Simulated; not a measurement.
Question: Mo (bcc (W type), space group No. 229) is relaxed with DFT-PBEsol with PAW potentials. What lattice parameters of the conventional cell result?

Answer: a = 3.129 Å.

Measured, for comparison: a (Å) 3.141 [static lattice; 0 K; as given in Daniel Mejia-Rodriguez, S. B. Trickey, Physical review. B. (2018), arXiv:1807.09216] against 3.129. The calculation is for a static lattice.

Space group Im-3m (bcc (W type)). The PBEsol relaxation kept the symmetry of its start. No spin polarisation was allowed.

Potentials: the earlier of the program's two PAW sets. The files were generated under PBE; for other functionals the program regenerates the frozen cores, and for LDA and PBEsol the local potential too.
